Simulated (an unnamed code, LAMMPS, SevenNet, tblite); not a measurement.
# Bulk modulus B0 of zinc-blende ZnSe: levels of theory against measurement

Reference value: 62.4 GPa (measured, temperature not stated, no zero-point or thermal correction, our sources range from 62.4 to 69.3; as tabulated in Toher et al. (2017), arXiv:1611.05714).

```
level (code)                                   value (GPa)  cell (Å³/atom)
---------------------------------------------  -----------  --------------
ionic model grunwald2012 (rigid ions, LAMMPS)         65.0           25.07
GFN1-xTB (tblite)                                     44.8           25.26
SevenNet-0                                            58.2           23.65
LDA (unnamed code)                                          71.6           21.57
PBE (unnamed code)                                           ___           23.55
revPBE (unnamed code)                                        ___           24.23
PBE-D4 (unnamed code)                                        ___           22.65
PBEsol-D3(BJ) (unnamed code)                                 ___           21.66
r²SCAN-D4 (unnamed code)                                    67.2           22.47
HSE06 (unnamed code)                                        62.1           23.16
LC-ωPBE (unnamed code)                                      76.1           21.98
Hartree–Fock (unnamed code)                                 57.8           25.25
```

Question: Some entries are withheld; supply them.

Answer: 
- PBE (unnamed code), value (GPa): 56.7
- revPBE (unnamed code), value (GPa): 51.8
- PBE-D4 (unnamed code), value (GPa): 63.2
- PBEsol-D3(BJ) (unnamed code), value (GPa): 70.5

Differences against the reference: ionic model grunwald2012 +4.2 %, GFN1-xTB -28 %, SevenNet-0 -6.7 %, LDA +14.7 %, PBE -9.1 %, revPBE -17.0 %, PBE-D4 +1.3 %, PBEsol-D3(BJ) +13.0 %, r²SCAN-D4 +7.7 %, HSE06 -0.5 %, LC-ωPBE +22 %, Hartree–Fock -7.4 %.

The reference's temperature isn't stated, so close values are not ranked against it. Off by more than 28 %, or 39 % on the side where a correction would as a rule narrow the miss (bounds picked here): GFN1-xTB (-28 %).

The measured value isn't corrected to a static lattice, so vibrations enter the comparison. A static lattice is as a rule stiffer than a warm one, by over a tenth in soft solids.  GFN1-xTB: the method was fitted mainly to molecules. GFN1-xTB: the run uses a supercell at the zone centre in place of a k mesh. Hartree–Fock: the cell is over a tenth larger than the published one: the level's own overestimate first of all, though another phase or state, or a fault of the published cell, is possible. Each level is taken at its own relaxed cell. Cutoffs and k meshes differ between the levels. The unnamed code's density-functional and Hartree–Fock values are scalar-relativistic unless marked +SOC, with PAW data made under PBE.

Empirical potentials (ionic model grunwald2012) are fitted to chosen data: where that held the value shown, agreement is built in, and what lay outside the fit can be far off. Machine-learned potentials (SevenNet-0) are trained on DFT data: a solid inside that data is no test of them.

Differences are worked out from the printed values.
